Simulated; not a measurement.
**SiN+ (quintet): inputs that go wrong**

3 inputs are run for SiN+ (quintet) as typed; the log has to tell whether the result can be used and what must change.

Computed with an electronic-structure code, Gaussian basis. Level: the settings change from run to run.

9 further runs of the same task are left out: 2 that didn't finish, 7 set aside as unsound or not needed. Runs told in other sessions of the task aren't counted.

## (1) The geometry

The geometry is a PBE0/def2-TZVP stationary point (not a proven minimum) of the parent state, kept for this charge and spin.

2 atoms, charge 1, spin multiplicity 5.

Atoms are counted from 1 here; the program's logs count them from 0.

Bond lengths: Si1–N2 1.785 Å.

## (2) Try 1

in.yaml reads:

```yaml
crystal:
  periodic: [false, false, false]
  atoms:
    - {symbol: Si, position_ang: [0.000000, 0.000000, 0.000000]}
    - {symbol: N, position_ang: [0.000000, 0.000000, 1.785400]}
basis:
  gaussian: {orbitals: aug-cc-pVDZ}
total_charge: 1
correlation: {active_space: {window: {electrons: 6, orbitals: 6}}}
magnetization: {spin_polarized: true, initial_magnetization: 4}
```

Started as:

```console
$ dft run in.yaml --threads 1 --pin off --events-out ev --progress --plain --max-ram 2393MiB
```

What it wrote:

```text
Error: invalid value for `correlation.active_space`: it starts from restricted Hartree–Fock orbitals; set hamiltonian.xc: hf without magnetization.spin_polarized
```

Wall time 0.03 s (1 thread of Intel Xeon 6975P-C, shared host).

What is wrong: The run was refused. An active space is asked on unrestricted orbitals. Cure: drop spin_polarized: true.

## (3) Try 2

in.yaml reads:

```yaml
crystal:
  periodic: [false, false, false]
  atoms:
    - {symbol: Si, position_ang: [0.000000, 0.000000, 0.000000]}
    - {symbol: N, position_ang: [0.000000, 0.000000, 1.785400]}
basis:
  gaussian: {orbitals: STO-3G}
total_charge: 1
magnetization: {spin_polarized: false, initial_magnetization: 4}
correlation: {active_space: {window: {electrons: 7, orbitals: 6}}}
scf: {lower_state_search: off}
```

Launched as before.

What it wrote:

```text
Functional definition: HF
  name "HF"
  cite "Fock, Z. Phys. 61, 126 (1930) doi:10.1007/BF01340294"
  parent pbe
  exchange = exact_x
  correlation = 0
these checks for a lower state are left out or cut short: stability, starts, cluster_reference, orbital_swaps, neighbouring_geometries, increment
157 factors; integrals over basis functions are off by at most 3.3e-5 eV
mean field evaluation 1: about -9223.5480 eV, gradient 8.4e0 eV
mean field evaluation 2: about -9223.5695 eV, gradient 8.4e0 eV
mean field evaluation 4: about -9224.5170 eV, gradient 1.6e0 eV
mean field evaluation 8: about -9224.7280 eV, gradient 1.3e0 eV
mean field evaluation 16: about -9224.7815 eV, gradient 2.7e-7 eV
mean field -9224.78154582 eV, -339.0044690274 hartree, gradient 2.7e-7 eV, S^2 6.000000; 0 other end points of the search recorded, 0 dependent functions left out
reference -9224.78154582 eV, -339.0044690274 hartree; 12, 8 occupied and 2, 6 virtual orbitals, 157 factors
Error: 7 electrons in 6 orbitals form no window around the highest filled level of the reference
```

Run time: 0.06 s. Hardware: 1 thread of Intel Xeon 6975P-C, shared host.

Diagnosis: The run stopped with an error. The active window can't be built from these electrons and orbitals. Fix: choose counts that fit the spin, the electrons and the basis.

## (4) Try 3

in.yaml reads:

```yaml
crystal:
  periodic: [false, false, false]
  atoms:
    - {symbol: Si, position_ang: [0.000000, 0.000000, 0.000000]}
    - {symbol: N, position_ang: [0.000000, 0.000000, 1.785400]}
basis:
  gaussian: {orbitals: def2-TZVP}
total_charge: 1
magnetization: {spin_polarized: false, initial_magnetization: 4}
correlation: {active_space: {window: {electrons: 6, orbitals: 6}, states: [{multiplicity: 5, irrep: 12, weights: [1]}]}}
scf: {lower_state_search: light}
```

The command is unchanged.

What it wrote:

```text
Functional definition: HF
  name "HF"
  cite "Fock, Z. Phys. 61, 126 (1930) doi:10.1007/BF01340294"
  parent pbe
  exchange = exact_x
  correlation = 0
780 factors; integrals over basis functions are off by at most 2.5e-7 eV
mean field evaluation 1: about -9329.4851 eV, gradient 2.0e1 eV
mean field evaluation 2: about -9329.5785 eV, gradient 2.0e1 eV
mean field evaluation 4: about -9331.2588 eV, gradient 3.1e0 eV
mean field evaluation 8: about -9331.3312 eV, gradient 6.3e-1 eV
mean field evaluation 16: about -9331.4179 eV, gradient 3.7e-1 eV
mean field evaluation 32: about -9328.5770 eV, gradient 7.9e-2 eV
mean field evaluation 64: about -9329.8524 eV, gradient 4.0e0 eV
mean field evaluation 96: about -9328.5769 eV, gradient 8.2e-2 eV
mean field evaluation 128: about -9331.2103 eV, gradient 7.1e-1 eV
mean field -9331.42269949 eV, -342.9234591407 hartree, gradient 1.7e-6 eV, S^2 6.000000; 8 other end points of the search recorded, 0 dependent functions left out
reference -9331.42269949 eV, -342.9234591407 hartree; 12, 8 occupied and 56, 60 virtual orbitals, 780 factors
Error: the irrep 12 is not accepted for these orbitals, which take A1, B1, B2, A2, or 1 to 4
```

Run time: 1.3 s. Hardware: 1 thread of Intel Xeon 6975P-C, shared host.

What is wrong: The run stopped with an error. The symmetry label isn't among those of the (sub)group in which the program labels its orbitals. Fix: name an irrep that the log lists.

## (5) Summary

```
try                    level                ended                                                                                            cause    time
  1  CASSCF(6,6)/aug-cc-pVDZ              refused                                                an active space is asked on unrestricted orbitals  0.03 s
  2       CASSCF(7,6)/STO-3G  stopped by an error                               the active window can't be built from these electrons and orbitals  0.06 s
  3    CASSCF(6,6)/def2-TZVP  stopped by an error  the symmetry label isn't among those of the (sub)group in which the program labels its orbitals   1.3 s
```

1 refused, 2 stopped by an error.
